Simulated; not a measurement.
# CH₃BO: single points with varied inputs, part 2 of 2

Gaussian basis; the settings change from run to run.

## 6. wB97X/6-31++G**

Set apart from the defaults: unrestricted orbitals, a point charge of 0.50 e beside it, the search for lower states set to full.

The input, in.yaml:

```yaml
crystal:
  periodic: [false, false, false]
  atoms:
    - {symbol: B, position_ang: [-0.462827, 0.045822, -0.596545]}
    - {symbol: C, position_ang: [0.395503, -0.275138, 0.638310]}
    - {symbol: O, position_ang: [1.043814, 0.759915, 0.637263]}
    - {symbol: H, position_ang: [-0.027435, -0.215556, -1.675031]}
    - {symbol: H, position_ang: [-1.459290, 0.682633, -0.446357]}
    - {symbol: H, position_ang: [0.552234, -1.061776, 1.396161]}
basis:
  gaussian: {orbitals: "6-31++G**", point_charges: [{charge: 0.50, position_ang: [5.004, -0.747, -0.012]}]}
magnetization: {spin_polarized: true, initial_magnetization: 0}
hamiltonian: {xc: {name: wB97X}}
scf: {lower_state_search: full}
output: {forces: true}
```

On the command line:

```
$ dft run in.yaml --threads 2 --pin off --events-out ev --progress --plain --max-ram 4352MiB
```

What it wrote:

```text
Functional definition: wB97X
  name "wB97X"
  cite "Chai & Head-Gordon, J. Chem. Phys. 128, 084106 (2008) doi:10.1063/1.2834918"
  cite "Becke, J. Chem. Phys. 107, 8554 (1997) doi:10.1063/1.475007"
  parameter omega = 0.3/bohr
  parameter cx = 0.157706
  parameter cx1 = 0.726479
  parameter cx2 = 1.04760
  parameter cx3 = -5.70635
  parameter cx4 = 13.2794
  parameter css1 = -4.33879
  parameter css2 = 18.2308
  parameter css3 = -31.7430
  parameter css4 = 17.2901
  parameter cos1 = 2.37031
  parameter cos2 = -11.3995
  parameter cos3 = 6.58405
  parameter cos4 = -3.78132
  # The coefficients of nought are those of the uniform gas.
  exchange = spin_sum(e_x_unif_sr(omega)*poly(b97_u_x, 1 - cx, cx1, cx2, cx3, cx4)) + cx*exact_x_sr(omega)
      + exact_x_lr(omega)
  correlation = spin_sum(e_c_pw_same_spin*poly(b97_u_same, 1, css1, css2, css3, css4))
      + integral(e_c_pw_opposite_spin*poly(b97_u_opposite, 1, cos1, cos2, cos3, cos4))
671 factors; integrals over basis functions are off by at most 1.1e-3 eV
188 factors; integrals over basis functions are off by at most 1.7e-5 eV
mean field evaluation 1: about -3803.7672 eV, gradient 2.7e1 eV
mean field evaluation 2: about -3803.8608 eV, gradient 2.7e1 eV
mean field evaluation 4: about -3806.7172 eV, gradient 3.2e0 eV
mean field evaluation 8: about -3806.7739 eV, gradient 5.6e-2 eV
mean field evaluation 16: about -3806.7739 eV, gradient 8.0e-5 eV
mean field -3806.77393223 eV, -139.8963616852 hartree, gradient 8.0e-5 eV, S^2 0.000000; 0 other end points of the search recorded, 0 dependent functions left out
the calculation of the forces begins
reference -3806.77386572 eV, -139.8963592413 hartree; 11, 11 occupied and 64, 64 virtual orbitals, 671 factors
Total energy: -3806.77386572 eV, -139.8963592413 hartree
Atom 0 at    -0.462827     0.045822    -0.596545 Å, force    -0.382359    -0.054968    -0.298076 eV/Å
Atom 1 at     0.395503    -0.275138     0.638310 Å, force    -0.322560    -0.541814     0.131229 eV/Å
Atom 2 at     1.043814     0.759915     0.637263 Å, force     0.722263     0.575978     0.196982 eV/Å
Atom 3 at    -0.027435    -0.215556    -1.675031 Å, force     0.018302    -0.019308    -0.042816 eV/Å
Atom 4 at    -1.459290     0.682633    -0.446357 Å, force    -0.003197    -0.004143    -0.005765 eV/Å
Atom 5 at     0.552234    -1.061776     1.396161 Å, force    -0.014224    -0.000510     0.014313 eV/Å
Dipole moment:    -0.276229    -0.426391     0.065779 e Å
```

Wall time 4.2 s (2 threads of Arm Neoverse V1, shared host).

Largest force 0.945 eV/Å, dipole 2.46 D, ⟨S²⟩ 0.000.

## 7. PBEsol/cc-pVDZ

Options: multiplicity 3, D3(BJ) with three-body dispersion, the search for lower states set to full.

in.yaml: that of step 6 with these lines changed.

```diff
@@ -10,6 +10,5 @@
 basis:
-  gaussian: {orbitals: "6-31++G**", point_charges: [{charge: 0.50, position_ang: [5.004, -0.747, -0.012]}]}
-magnetization: {spin_polarized: true, initial_magnetization: 0}
-hamiltonian: {xc: {name: wB97X}}
+  gaussian: {orbitals: cc-pVDZ}
+magnetization: {spin_polarized: true, initial_magnetization: 2}
+hamiltonian: {xc: {name: PBEsol}, dispersion: d3bjatm}
 scf: {lower_state_search: full}
-output: {forces: true}
```

Same command.

What it wrote:

```text
Functional definition: PBEsol
  name "PBEsol"
  cite "Perdew et al., Phys. Rev. Lett. 100, 136406 (2008) doi:10.1103/PhysRevLett.100.136406"
  cite "Perdew, Burke & Ernzerhof, Phys. Rev. Lett. 77, 3865 (1996) doi:10.1103/PhysRevLett.77.3865"
  parent pbesol
  exchange = pbesol_x
  correlation = pbesol_c
643 factors; their error is unknown
mean field evaluation 1: about -3781.3490 eV, gradient 2.3e1 eV
mean field evaluation 2: about -3776.7578 eV, gradient 3.5e1 eV
mean field evaluation 4: about -3784.2951 eV, gradient 3.4e0 eV
mean field evaluation 8: about -3782.3062 eV, gradient 1.5e1 eV
mean field evaluation 16: about -3784.3873 eV, gradient 5.4e-1 eV
mean field evaluation 32: about -3784.3587 eV, gradient 7.4e-2 eV
mean field evaluation 64: about -3761.3126 eV, gradient 6.4e1 eV
mean field evaluation 96: about -3784.3367 eV, gradient 7.7e-2 eV
mean field evaluation 128: about -3784.3298 eV, gradient 2.6e0 eV
mean field evaluation 160: about -3784.1670 eV, gradient 5.5e0 eV
mean field -3784.35626372 eV, -139.0725275629 hartree, gradient 2.1e-5 eV, S^2 2.003689; 11 other end points of the search recorded, 0 dependent functions left out
reference -3784.35629315 eV, -139.0725286443 hartree; 12, 10 occupied and 45, 47 virtual orbitals, 643 factors
Total energy: -3784.38033732 eV, -139.0734122513 hartree
```

Wall time 4.5 s (2 threads of Arm Neoverse V1, shared host).

⟨S²⟩ 2.004.

## 8. wB97X-V/cc-pVDZ

in.yaml: that of step 7 with these lines changed.

```diff
@@ -11,4 +11,3 @@
   gaussian: {orbitals: cc-pVDZ}
-magnetization: {spin_polarized: true, initial_magnetization: 2}
-hamiltonian: {xc: {name: PBEsol}, dispersion: d3bjatm}
-scf: {lower_state_search: full}
+hamiltonian: {xc: {name: wB97X-V}}
+output: {forces: true}
```

Launched as before.

What it wrote:

```text
Functional definition: wB97X-V
  name "wB97X-V"
  cite "Mardirossian & Head-Gordon, Phys. Chem. Chem. Phys. 16, 9904 (2014) doi:10.1039/C3CP54374A"
  cite "Becke, J. Chem. Phys. 107, 8554 (1997) doi:10.1063/1.475007"
  cite "Vydrov & Van Voorhis, J. Chem. Phys. 133, 244103 (2010) doi:10.1063/1.3521275"
  parameter omega = 0.3/bohr
  parameter cx = 0.167
  parameter cx1 = 0.603
  parameter cx2 = 1.194
  parameter css0 = 0.556
  parameter css1 = -0.257
  parameter cos0 = 1.219
  parameter cos1 = -1.850
  parameter b = 6.0
  parameter c = 0.01
  exchange = spin_sum(e_x_unif_sr(omega)*poly(b97_u_x, 1 - cx, cx1, cx2)) + cx*exact_x_sr(omega) + exact_x_lr(omega)
  correlation = spin_sum(e_c_pw_same_spin*poly(b97_u_same, css0, css1))
      + integral(e_c_pw_opposite_spin*poly(b97_u_opposite, cos0, cos1)) + vv10(b, c)
519 factors; integrals over basis functions are off by at most 9.9e-4 eV
170 factors; integrals over basis functions are off by at most 1.2e-5 eV
mean field evaluation 1: about -3804.5485 eV, gradient 3.1e1 eV
mean field evaluation 2: about -3802.7637 eV, gradient 4.7e1 eV
mean field evaluation 4: about -3806.5263 eV, gradient 9.6e-1 eV
mean field evaluation 8: about -3806.5308 eV, gradient 1.7e-2 eV
mean field -3806.53084575 eV, -139.8874284221 hartree, gradient 5.4e-5 eV, S^2 0.000000; 0 other end points of the search recorded, 0 dependent functions left out
the calculation of the forces begins
reference -3806.53084445 eV, -139.8874283743 hartree; 11, 11 occupied and 46, 46 virtual orbitals, 519 factors
Total energy: -3806.53084445 eV, -139.8874283743 hartree
Atom 0 at    -0.462827     0.045822    -0.596545 Å, force    -0.044330     0.028592    -0.072964 eV/Å
Atom 1 at     0.395503    -0.275138     0.638310 Å, force    -0.145097    -0.423325     0.141689 eV/Å
Atom 2 at     1.043814     0.759915     0.637263 Å, force     0.295476     0.531478    -0.044602 eV/Å
Atom 3 at    -0.027435    -0.215556    -1.675031 Å, force     0.111451    -0.070435    -0.287723 eV/Å
Atom 4 at    -1.459290     0.682633    -0.446357 Å, force    -0.266491     0.166519     0.036749 eV/Å
Atom 5 at     0.552234    -1.061776     1.396161 Å, force     0.048990    -0.232829     0.226850 eV/Å
Dipole moment:    -0.140512    -0.375457     0.110715 e Å
```

It took 2.2 s on 2 threads of Arm Neoverse V1, shared host.

Largest force 0.610 eV/Å, dipole 2.00 D.

## 9. B3LYP/x2c-TZVPPall

Set apart from the defaults: atoms shaken by 0.15 Å, a point charge of 1.00 e beside it.

The input, in.yaml:

```yaml
crystal:
  periodic: [false, false, false]
  atoms:
    - {symbol: B, position_ang: [-0.666781, -0.071844, -0.589438]}
    - {symbol: C, position_ang: [0.425536, -0.340396, 0.529649]}
    - {symbol: O, position_ang: [0.839275, 0.590315, 0.623762]}
    - {symbol: H, position_ang: [0.134388, -0.388371, -1.478426]}
    - {symbol: H, position_ang: [-1.607229, 0.695798, -0.529268]}
    - {symbol: H, position_ang: [0.531369, -1.359791, 1.364841]}
basis:
  gaussian: {orbitals: x2c-TZVPPall, point_charges: [{charge: 1.00, position_ang: [5.089, 0.090, 0.268]}]}
hamiltonian: {xc: {name: B3LYP}}
```

Same command.

What it wrote:

```text
Functional definition: B3LYP
  name "B3LYP"
  cite "Stephens, Devlin, Chabalowski & Frisch, J. Phys. Chem. 98, 11623 (1994) doi:10.1021/j100096a001"
  cite "Becke, Phys. Rev. A 38, 3098 (1988) doi:10.1103/PhysRevA.38.3098"
  cite "Lee, Yang & Parr, Phys. Rev. B 37, 785 (1988) doi:10.1103/PhysRevB.37.785"
  cite "Vosko, Wilk & Nusair, Can. J. Phys. 58, 1200 (1980) doi:10.1139/p80-159"
  parameter a0 = 0.2
  parameter ax = 0.72
  parameter ac = 0.81
  exchange = (1 - a0 - ax)*slater_x + ax*b88_x + a0*exact_x
  correlation = (1 - ac)*vwn_rpa_c + ac*lyp_c
678 factors; their error is unknown
mean field evaluation 1: about -3802.5517 eV, gradient 5.6e1 eV
mean field evaluation 2: about -3789.8123 eV, gradient 9.7e1 eV
mean field evaluation 4: about -3808.1585 eV, gradient 5.7e0 eV
mean field evaluation 8: about -3808.2259 eV, gradient 4.0e-1 eV
mean field evaluation 16: about -3808.2261 eV, gradient 1.9e-5 eV
mean field -3808.22609574 eV, -139.9497277100 hartree, gradient 1.9e-5 eV, S^2 0.000000; 0 other end points of the search recorded, 0 dependent functions left out
reference -3808.22632183 eV, -139.9497360188 hartree; 11, 11 occupied and 124, 124 virtual orbitals, 678 factors
Total energy: -3808.22632183 eV, -139.9497360188 hartree
Relativity: scalar
```

It took 1.1 s on 2 threads of Arm Neoverse V1, shared host.

## 10. B97M-V/def2-mTZVP

Set apart from the defaults: density fitting with cc-pVTZ-jkfit.

The input, in.yaml:

```yaml
crystal:
  periodic: [false, false, false]
  atoms:
    - {symbol: B, position_ang: [-0.462827, 0.045822, -0.596545]}
    - {symbol: C, position_ang: [0.395503, -0.275138, 0.638310]}
    - {symbol: O, position_ang: [1.043814, 0.759915, 0.637263]}
    - {symbol: H, position_ang: [-0.027435, -0.215556, -1.675031]}
    - {symbol: H, position_ang: [-1.459290, 0.682633, -0.446357]}
    - {symbol: H, position_ang: [0.552234, -1.061776, 1.396161]}
basis:
  gaussian: {orbitals: def2-mTZVP, fitting: {mean_field: cc-pVTZ-jkfit}}
hamiltonian: {xc: {name: B97M-V}}
```

The command is unchanged.

What it wrote:

```text
Functional definition: B97M-V
  name "B97M-V"
  cite "Mardirossian & Head-Gordon, J. Chem. Phys. 142, 074111 (2015) doi:10.1063/1.4907719"
  cite "Becke, J. Chem. Phys. 107, 8554 (1997) doi:10.1063/1.475007"
  cite "Vydrov & Van Voorhis, J. Chem. Phys. 133, 244103 (2010) doi:10.1063/1.3521275"
  # Of w^i u^j: cxij and so on, Table III.
  parameter cx00 = 1.000
  parameter cx01 = 1.308
  parameter cx02 = 1.901
  parameter cx10 = 0.416
  parameter cx11 = 3.070
  parameter css00 = 1.000
  parameter css02 = -1.855
  parameter css10 = -5.668
  parameter css32 = -20.497
  parameter css42 = -20.364
  parameter cos00 = 1.000
  parameter cos01 = 1.573
  parameter cos03 = -6.298
  parameter cos10 = 2.535
  parameter cos32 = -6.427
  parameter b = 6.0
  parameter c = 0.01
  gx(w, u) = cx00 + cx01*u + cx02*u^2 + (cx10 + cx11*u)*w
  gss(w, u) = css00 + css02*u^2 + css10*w + (css32*w^3 + css42*w^4)*u^2
  gos(w, u) = cos00 + cos01*u + cos03*u^3 + cos10*w + cos32*w^3*u^2
  exchange = spin_sum(e_x_unif_s*gx(b97_w, b97_u_x))
  correlation = spin_sum(e_c_pw_mod_same_spin*gss(b97_w, b97_u_same))
      + integral(e_c_pw_mod_opposite_spin*gos(b97_w_opposite, b97_u_opposite)) + vv10(b, c)
327 factors; integrals over basis functions are off by at most 2.3e-1 eV
mean field evaluation 1: about -3805.2939 eV, gradient 3.8e1 eV
mean field evaluation 2: about -3794.3866 eV, gradient 8.1e1 eV
mean field evaluation 4: about -3808.3622 eV, gradient 3.4e0 eV
mean field evaluation 8: about -3808.4032 eV, gradient 8.2e-2 eV
mean field -3808.40317083 eV, -139.9562350996 hartree, gradient 1.4e-5 eV, S^2 0.000000; 0 other end points of the search recorded, 0 dependent functions left out
reference -3808.40322448 eV, -139.9562370712 hartree; 11, 11 occupied and 60, 60 virtual orbitals, 327 factors
Total energy: -3808.40322448 eV, -139.9562370712 hartree
```

Run time: 2 s. Hardware: 2 threads of Arm Neoverse V1, shared host.

## 11. The runs in one table

| level | charge | multiplicity | geometry | functions | energy (eV) | time |
| --- | --- | --- | --- | --- | --- | --- |
| revPBE0/def2-TZVPD | 0 | 1 | scaled, point charge | 141 | -3809.125 | 3.5 s |
| CAM-B3LYP/cc-pVTZ-DK | -1 | 2 | relaxed | 132 | -3808.317 | 11 s |
| wB97X/6-31G | 0 | 1 | relaxed | 33 | -3805.000 | 1.1 s |
| HSE06/pcseg-2 | 0 | 1 | relaxed | 132 | -3804.240 | 1.6 s |
| wB97X/6-31++G** | 0 | 1 | relaxed, point charge | 75 | -3806.774 | 4.2 s |
| PBEsol/cc-pVDZ | 0 | 3 | relaxed | 57 | -3784.380 | 4.5 s |
| wB97X-V/cc-pVDZ | 0 | 1 | relaxed | 57 | -3806.531 | 2.2 s |
| B3LYP/x2c-TZVPPall | 0 | 1 | shaken, point charge | 135 | -3808.226 | 1.1 s |
| B97M-V/def2-mTZVP | 0 | 1 | relaxed | 71 | -3808.403 | 2 s |

## 12. Results

This closing draws on all 2 parts.

| quantity | value |
| --- | --- |
| runs | 9 |
| quickest | wB97X/6-31G, 1.1 s |
| slowest | CAM-B3LYP/cc-pVTZ-DK, 11 s |
| spread of total energies, same state and geometry | 4.2 eV |
| dipole, same state and geometry | 2.00 to 2.33 D |

In words: Run time spans a factor of 10, from wB97X/6-31G to CAM-B3LYP/cc-pVTZ-DK. The jobs differ in tasks and options as well as level. The totals spread over 4 eV; they can't be compared across methods or bases. At the PBE0-D4/def2-TZVP geometry and in the same state, runs without warnings or point charges leave forces up to 2.82 eV/Å (wB97X/6-31G). At that geometry and state the dipole changes by 17 % between the lowest and highest value.
